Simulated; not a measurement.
# SiP2 (singlet): correlated methods under varied settings

Aim: run SiP2 (singlet) at one geometry under a spread of methods and options, and see what each costs and gives.

Method: the settings change from run to run; program: unnamed code, Gaussian basis.

15 further runs of the same task are left out: 4 that didn't finish, 11 set aside as unsound or not needed. Runs told in other sessions of the task aren't counted.

### Step 1. The geometry

The geometry is a PBE0/def2-TZVP stationary point (not a proven minimum).

3 atoms, charge 0, spin multiplicity 1.

Atoms are counted from 1 here; the program's logs count them from 0.

Bond lengths: P1–P2 2.051 Å, P1–Si3 2.217 Å, P2–Si3 2.217 Å. Angles: P2–P1–Si3 62.5°, P1–P2–Si3 62.5°, P1–Si3–P2 55.1°.

### Step 2. NEVPT2(4,4)/cc-pVDZ

in.yaml reads:

```yaml
crystal:
  periodic: [false, false, false]
  atoms:
    - {symbol: P, position_ang: [0.000000, -1.025294, 0.613145]}
    - {symbol: P, position_ang: [0.000000, 1.025294, 0.613145]}
    - {symbol: Si, position_ang: [0.000000, 0.000000, -1.352400]}
basis:
  gaussian: {orbitals: cc-pVDZ}
correlation: {method: sc_nevpt2, electrons: valence, active_space: {window: {electrons: 4, orbitals: 4}}}
accuracy: high
output: {forces: true}
```

Command:

```bash
$ dft run in.yaml --threads 1 --pin off --events-out ev --progress --plain --max-ram 2393MiB
```

The log of the run:

```text
Functional definition: HF
  name "HF"
  cite "Fock, Z. Phys. 61, 126 (1930) doi:10.1007/BF01340294"
  parent pbe
  exchange = exact_x
  correlation = 0
1151 factors; integrals over basis functions are off by at most 3.3e-9 eV
mean field evaluation 1: about -26404.6443 eV, gradient 7.2e0 eV
mean field evaluation 2: about -26405.1099 eV, gradient 8.5e0 eV
mean field evaluation 4: about -26405.5711 eV, gradient 1.4e0 eV
mean field evaluation 8: about -26405.5915 eV, gradient 2.3e-4 eV
mean field evaluation 16: about -26405.5915 eV, gradient 1.0e-8 eV
mean field -26405.59153066 eV, -970.3875903990 hartree, gradient 1.0e-8 eV, S^2 0.000000; 1 other end points of the search recorded, 0 dependent functions left out
reference -26405.59153066 eV, -970.3875903990 hartree; 22, 22 occupied and 32, 32 virtual orbitals, 1151 factors
state -26406.62370827 eV, -970.4255222264 hartree
state -26406.62370827 eV, -970.4255222264 hartree; corrected -26413.65399178 eV, -970.6838803801 hartree
the calculation of the forces begins
Total energy: -26413.65399178 eV, -970.6838803801 hartree
Atom 0 at     0.000000    -1.025294     0.613145 Å, force    -0.000000    -1.499791     0.399477 eV/Å
Atom 1 at     0.000000     1.025294     0.613145 Å, force     0.000000     1.499791     0.399477 eV/Å
Atom 2 at     0.000000     0.000000    -1.352400 Å, force     0.000000    -0.000000    -0.798955 eV/Å
Dipole moment:    -0.000000    -0.000000    -0.045348 e Å
```

Wall time 11 s (1 thread of Arm Neoverse V1, shared host).

From the report: 12 determinants; active occupations 1.97, 1.93, 0.07, 0.03.

### Step 3. MP2 on RHF/cc-pVDZ

in.yaml, as its differences from that of step 2:

```diff
@@ -8,4 +8,4 @@
   gaussian: {orbitals: cc-pVDZ}
-correlation: {method: sc_nevpt2, electrons: valence, active_space: {window: {electrons: 4, orbitals: 4}}}
-accuracy: high
+magnetization: {spin_polarized: false}
+correlation: {method: mp2, electrons: outside_noble_gas}
 output: {forces: true}
```

Launched as before.

The log of the run, cut to the lines that bear on the results:

```text
Functional definition: HF
  name "HF"
  cite "Fock, Z. Phys. 61, 126 (1930) doi:10.1007/BF01340294"
  parent pbe
[...]
570 factors; integrals over basis functions are off by at most 1.2e-3 eV
[...]
mean field -26405.59144744 eV, -970.3875873405 hartree, gradient 6.2e-6 eV, S^2 0.000000; 1 other end points of the search recorded, 0 dependent functions left out
15 core orbitals not correlated: weight in the atoms' cores, before any rotation towards them, 1.000 or more for the frozen orbitals, at most 0.000 for the correlated occupied ones
reference -26405.59144744 eV, -970.3875873405 hartree; 7, 7 occupied and 32, 32 virtual orbitals, 570 factors
second order -8.18163850 eV of doubles, -0.00000000 eV of singles
[...]
Total energy: -26413.77308593 eV, -970.6882570096 hartree
Atom 0 at     0.000000    -1.025294     0.613145 Å, force    -0.000000    -1.327081     0.464154 eV/Å
Atom 1 at     0.000000     1.025294     0.613145 Å, force     0.000000     1.327081     0.464154 eV/Å
Atom 2 at     0.000000     0.000000    -1.352400 Å, force     0.000000    -0.000000    -0.928308 eV/Å
Dipole moment:    -0.000000     0.000000    -0.022627 e Å
```

Wall time 1.3 s (1 thread of Arm Neoverse V1, shared host).

### Step 4. CCSD/cc-pVDZ

in.yaml, as its differences from that of step 3:

```diff
@@ -9,3 +9,3 @@
 magnetization: {spin_polarized: false}
-correlation: {method: mp2, electrons: outside_noble_gas}
-output: {forces: true}
+hamiltonian: {xc: {name: B3LYP}}
+correlation: {method: ccsd, electrons: valence, diis_vectors: 1}
```

The command is unchanged.

The log of the run, cut to the lines that bear on the results:

```text
Functional definition: B3LYP
  name "B3LYP"
  cite "Stephens, Devlin, Chabalowski & Frisch, J. Phys. Chem. 98, 11623 (1994) doi:10.1021/j100096a001"
  cite "Becke, Phys. Rev. A 38, 3098 (1988) doi:10.1103/PhysRevA.38.3098"
  cite "Lee, Yang & Parr, Phys. Rev. B 37, 785 (1988) doi:10.1103/PhysRevB.37.785"
  cite "Vosko, Wilk & Nusair, Can. J. Phys. 58, 1200 (1980) doi:10.1139/p80-159"
[...]
570 factors; integrals over basis functions are off by at most 1.2e-3 eV
[...]
mean field -26455.63731314 eV, -972.2267389828 hartree, gradient 3.7e-6 eV, S^2 0.000000; 0 other end points of the search recorded, 0 dependent functions left out
15 core orbitals not correlated: weight in the atoms' cores, before any rotation towards them, 1.000 or more for the frozen orbitals, at most 0.000 for the correlated occupied ones
reference -26405.13332170 eV, -970.3707515304 hartree; 7, 7 occupied and 32, 32 virtual orbitals, 570 factors
second order -8.62971399 eV of doubles, -0.24357886 eV of singles
cycle   1  -8.77989758 eV  change    8.4e-2 eV  update   1.0e-1
[...]
cycle  14  -9.21229546 eV  change   -1.2e-5 eV  update   1.1e-5
Total energy: -26414.34561716 eV, -970.7092971441 hartree
```

Wall time 2.1 s (1 thread of Arm Neoverse V1, shared host).

From the report: correlation -9.2123 eV; T1 0.010; largest double amplitude 0.11. The orbitals are Kohn-Sham ones, so correlation energy and T1 don't compare with those on Hartree-Fock orbitals.

### Step 5. BCCD(T) on UHF/cc-pVDZ

in.yaml, as its differences from that of step 4:

```diff
@@ -8,4 +8,4 @@
   gaussian: {orbitals: cc-pVDZ}
-magnetization: {spin_polarized: false}
-hamiltonian: {xc: {name: B3LYP}}
-correlation: {method: ccsd, electrons: valence, diis_vectors: 1}
+magnetization: {spin_polarized: true, initial_magnetization: 0}
+correlation: {method: bccd_t, electrons: outside_noble_gas}
+accuracy: high
```

Same command.

The log of the run, cut to the lines that bear on the results:

```text
Functional definition: HF
  name "HF"
  cite "Fock, Z. Phys. 61, 126 (1930) doi:10.1007/BF01340294"
  parent pbe
[...]
1151 factors; integrals over basis functions are off by at most 3.3e-9 eV
[...]
mean field -26405.59153066 eV, -970.3875903990 hartree, gradient 7.9e-9 eV, S^2 0.000000; 11 other end points of the search recorded, 0 dependent functions left out
determinant -26405.59153066 eV, -970.3875903990 hartree, with singles and doubles -26414.51430469 eV, -970.7154962965 hartree
determinant -26404.19026304 eV, -970.3360947636 hartree, with singles and doubles -26412.63755157 eV, -970.6465268916 hartree
determinant -26403.51098195 eV, -970.3111316441 hartree, with singles and doubles -26411.94034582 eV, -970.6209050529 hartree
determinant -26403.08687606 eV, -970.2955460403 hartree, with singles and doubles -26411.86718116 eV, -970.6182163009 hartree
determinant -26402.66762630 eV, -970.2801388957 hartree, with singles and doubles -26411.51631767 eV, -970.6053223058 hartree
15 core orbitals not correlated: weight in the atoms' cores, before any rotation towards them, 1.000 or more for the frozen orbitals, at most 0.000 for the correlated occupied ones
reference -26405.59153066 eV, -970.3875903990 hartree; 7, 7 occupied and 32, 32 virtual orbitals, 1151 factors
second order -8.18169442 eV of doubles, -0.00000000 eV of singles
cycle   1  -8.90100865 eV  change    2.2e-2 eV  update   5.2e-3
[...]
cycle  19  -8.90418443 eV  change   5.7e-10 eV  update  9.8e-10
perturbative correction -0.53119207 eV, -0.0195209484 hartree
Total energy: -26415.02690716 eV, -970.7343340899 hartree
```

Run time: 15 s. Hardware: 1 thread of Arm Neoverse V1, shared host.

From the report: ⟨S²⟩ of the determinant 0.000 (pure singlet: 0.00); correlation -9.4354 eV; largest double amplitude 0.11.

### Step 6. CCSD(T) on RHF/cc-pVDZ

in.yaml, as its differences from that of step 5:

```diff
@@ -8,4 +8,4 @@
   gaussian: {orbitals: cc-pVDZ}
-magnetization: {spin_polarized: true, initial_magnetization: 0}
-correlation: {method: bccd_t, electrons: outside_noble_gas}
-accuracy: high
+magnetization: {spin_polarized: false}
+correlation: {method: ccsd_t, electrons: all}
+output: {forces: true}
```

Launched as before.

The log of the run, cut to the lines that bear on the results:

```text
Functional definition: HF
  name "HF"
  cite "Fock, Z. Phys. 61, 126 (1930) doi:10.1007/BF01340294"
  parent pbe
[...]
570 factors; integrals over basis functions are off by at most 1.2e-3 eV
[...]
mean field -26405.59144744 eV, -970.3875873405 hartree, gradient 6.2e-6 eV, S^2 0.000000; 1 other end points of the search recorded, 0 dependent functions left out
reference -26405.59144744 eV, -970.3875873405 hartree; 22, 22 occupied and 32, 32 virtual orbitals, 570 factors
second order -8.73184026 eV of doubles, -0.00000000 eV of singles
cycle   1  -8.98919219 eV  change   -2.6e-1 eV  update   1.0e-1
[...]
cycle  11  -9.41639297 eV  change   -5.5e-6 eV  update   2.6e-6
perturbative correction -0.52905949 eV, -0.0194425778 hartree
[...]
Total energy: -26415.53689990 eV, -970.7530759772 hartree
Atom 0 at     0.000000    -1.025294     0.613145 Å, force    -0.000000    -1.355145     0.535953 eV/Å
Atom 1 at     0.000000     1.025294     0.613145 Å, force    -0.000000     1.355145     0.535953 eV/Å
Atom 2 at     0.000000     0.000000    -1.352400 Å, force    -0.000000     0.000000    -1.071906 eV/Å
Dipole moment:     0.000000     0.000000    -0.023252 e Å
```

It took 16 s on 1 thread of Arm Neoverse V1, shared host; peak memory 0.29 GiB.

From the report: correlation -9.9455 eV; T1 0.010; largest double amplitude 0.11.

### Step 7. All runs side by side

```csv
level,correlated,functions,energy (eV),time
"NEVPT2(4,4)/cc-pVDZ",valence,54,-26413.6540,11 s
MP2 on RHF/cc-pVDZ,outside noble gas,54,-26413.7731,1.3 s
CCSD/cc-pVDZ (on B3LYP orbitals),valence,54,-26414.3456,2.1 s
BCCD(T) on UHF/cc-pVDZ,outside noble gas,54,-26415.0269,15 s
CCSD(T) on RHF/cc-pVDZ,all,54,-26415.5369,16 s
```

### Step 8. What came out

| quantity | value |
| --- | --- |
| runs | 5 |
| quickest | MP2 on RHF/cc-pVDZ, 1.3 s |
| slowest | CCSD(T) on RHF/cc-pVDZ, 16 s |

In words: Total energies in different bases, with other cores or another treatment of relativity can't be set against each other. CCSD(T) on RHF/cc-pVDZ took 12 times as long as MP2 on RHF/cc-pVDZ; the jobs differ in more than the method.
